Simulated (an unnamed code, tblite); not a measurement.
## How well does each level of theory give the band gap of chalcopyrite AgGaS2?

Reference value: 2.73 eV (measured, temperature not stated, no zero-point or thermal correction, direct or pseudo-direct at Γ; as tabulated in Ghosh et al. (2024), arXiv:2401.16805).

```tsv
level (code)	value (eV)	cell (Å³/atom)	difference (eV)
GFN1-xTB (tblite)	0.94	21.76	-1.79
LDA (unnamed code)	0.78	21.35	-1.95
LDA+SOC (unnamed code)	0.78 (direct)	21.35	-1.95
BLYP (unnamed code)	0.97	21.35	-1.76
PBE (unnamed code)	1.00	21.35	-1.73
PBEsol+SOC (unnamed code)	0.88 (direct)	21.35	-1.85
RPBE (unnamed code)	1.14	21.35	-1.59
r²SCAN (unnamed code)	1.48	21.35	-1.25
r²SCAN+SOC (unnamed code)	1.47 (direct)	21.35	-1.26
B3LYP (VWN-RPA form) (unnamed code)	2.39	21.35	-0.34
HSE06 (unnamed code)	2.15	21.35	-0.58
HSE06+SOC (unnamed code)	2.14 (direct)	21.35	-0.59
```

Leaving aside GFN1-xTB, whose gap is read at its own cell and can be too large: Closest of these to the reference: B3LYP (VWN-RPA form) (-0.34 eV). Farthest off: LDA (-1.95 eV), LDA+SOC (-1.95 eV). Within 1 eV: B3LYP (VWN-RPA form), HSE06, HSE06+SOC. All 11 levels lie below the reference.

Semilocal Kohn–Sham gaps run low as a rule, and all computed values are for a static lattice, while measured ones hold electron–phonon shifts unless said otherwise. Levels without +SOC have no spin–orbit coupling; where heavier elements are present it shifts gaps, mostly down, and can invert bands.  GFN1-xTB: the gap is read on the k mesh or supercell of the run alone and can be too large. GFN1-xTB: the method was fitted mainly to molecules. Values are at the measured cell (atoms relaxed with PBEsol); GFN1-xTB at the level's own equilibrium cell. Cutoffs and k meshes differ between the levels. The unnamed code's density-functional and Hartree–Fock values are scalar-relativistic unless marked +SOC, with PAW data made under PBE.

Differences are worked out from the printed values.

The unnamed code is a quantum-chemistry and plane-wave program.
